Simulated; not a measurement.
# Bulk modulus of some elemental metals

Method: PBE+SOC (plane waves, PAW). References are measured values corrected to a static lattice. The table is a random draw of 8 from 13 solids with such references.

Values in GPa.

```json
[
 {"solid": "hcp Tl", "reference": "37.4¶", "PBE+SOC": "27.2", "error (%)": "-27"},
 {"solid": "fcc Au", "reference": "182", "PBE+SOC": "147", "error (%)": "-19.2"},
 {"solid": "bcc W", "reference": "312 (300–328)", "PBE+SOC": "301", "error (%)": "-3.5"},
 {"solid": "fcc Pb", "reference": "47", "PBE+SOC": "37.4", "error (%)": "-20"},
 {"solid": "hcp Os", "reference": "425", "PBE+SOC": "392", "error (%)": "-7.8"},
 {"solid": "fcc Pt", "reference": "289", "PBE+SOC": "244", "error (%)": "-15.6"},
 {"solid": "hcp Re", "reference": "369", "PBE+SOC": "?", "error (%)": "?"},
 {"solid": "hcp Hf", "reference": "110", "PBE+SOC": "107", "error (%)": "-2.7"}
]
```

Task: Estimate the withheld PBE+SOC value.

Result: The errors of the other rows run from -27 % to -2.7 %, with a median of -15.6 %; carried to the reference 369 it gives 311 GPa. The run gives 359 GPa (-2.7 %), +15.4 % from the estimate, at the upper edge of the range of the other rows, level with hcp Hf; the row was drawn at random, and such an estimate is rough. Over these 8 solids the mean error is -12.4 %, the mean absolute error 12.4 % (median 11.7 %), and the worst case hcp Tl at -27 %; the value is too low in 8 of 8 cases. Over all 13, from unrounded values, the mean error is -10.9 % and the mean absolute error 10.9 % (median 7.1 %).

All these references are brought to a static lattice.

¶ marks references of a special kind: hcp Tl, 37.4 GPa (measured, copied from a table, unchecked, extrapolated to 0 K and zero-point effects removed; as tabulated in Lejaeghere et al. (2013), arXiv:1204.2733).

In the program's fits of the non-cubic solids, shape and atoms are relaxed at each volume.

Brackets give the range of the sources taken for a reference, where it is wide; it can hold other temperatures.

Differences are worked out from the printed values.

Each level is taken at its own relaxed cell. The program's density-functional and Hartree–Fock values are scalar-relativistic unless marked +SOC, with PAW data made under PBE.

Not in this set, of the elemental metals with a reference value in our tables and a result at some level: 22 for no value at PBE+SOC (not run, a failed fit, an unstable or unbound cell, or a value held back for tests); 6 for sources at odds; 3 for a reference at room or unstated temperature. These can be a level's best or worst cases. Solids without a released value at any level aren't counted. Layered and molecular crystals are counted apart. The metals Ce to Yb are counted apart.

References as tabulated in doi:10.1021/acs.jctc.3c00612; Levämäki et al. (2014), arXiv:1402.3671; Lejaeghere et al. (2013), arXiv:1204.2733; Mejia-Rodriguez and Trickey (2018), arXiv:1807.09216.
